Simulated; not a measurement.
Results of r²SCAN (PAW) for tetradymite Bi₂Te₃.

Run with plane-wave cutoff 600 eV, 10×10×10 k mesh, scalar-relativistic PAW data made under PBE.

Cell (measured lattice):

```cif
data_Bi6Te9
_chemical_formula_sum 'Bi6 Te9'
_space_group_name_H-M_alt 'R-3m :H'
_space_group_IT_number 166
_space_group_name_Hall '-R 3 2"'
_cell_length_a 4.38600
_cell_length_b 4.38600
_cell_length_c 30.49700
_cell_angle_alpha 90.000
_cell_angle_beta 90.000
_cell_angle_gamma 120.000
loop_
_atom_site_label
_atom_site_type_symbol
_atom_site_symmetry_multiplicity
_atom_site_Wyckoff_symbol
_atom_site_fract_x
_atom_site_fract_y
_atom_site_fract_z
_atom_site_occupancy
Bi1 Bi 6 c 0.00000 0.00000 0.39940 1
Te1 Te 3 a 0.00000 0.00000 0.00000 1
Te2 Te 6 c 0.00000 0.00000 0.21148 1
```
(The calculation used a cell of 5 atoms; values per cell refer to that cell.)

What does this level give for the elastic constant C11, elastic constant C12, elastic constant C44, Voigt–Reuss–Hill bulk modulus, Young modulus, elastic constant C13, elastic constant C33 and elastic constant C66?


- elastic constant C11: 81.1 GPa
- elastic constant C12: 23.2 GPa
- elastic constant C44: 30.9 GPa
- Voigt–Reuss–Hill bulk modulus: 40.9 GPa
- Young modulus: 57.8 GPa
- elastic constant C13: 29.5 GPa
- elastic constant C33: 49.3 GPa
- elastic constant C66: 28.9 GPa

Measured, for comparison: elastic constant C11 68.5 GPa, elastic constant C12 21.8 GPa, elastic constant C44 27.4 GPa, elastic constant C13 27.0 GPa, elastic constant C33 47.7 GPa, elastic constant C66 23.4 GPa (temperature not stated, not corrected to a static lattice; as tabulated in Oses et al. (2018), arXiv:1811.08464). Computed (rounded) less measured: elastic constant C11 +18 %, elastic constant C12 +6 %, elastic constant C44 +13 %, elastic constant C13 +9 %, elastic constant C33 +3 %, elastic constant C66 +24 %.

Note: the cell isn't this level's own, so at this level it is under a compression of about 2 GPa, which as a rule stiffens a layered crystal and can make up part of the differences from measurement.

Elastic constants are with the ions relaxed.

Spin–orbit coupling is not included; it can shift volumes and moduli of such heavy elements.

Cost on a shared machine: around 4 core-hours (rough).
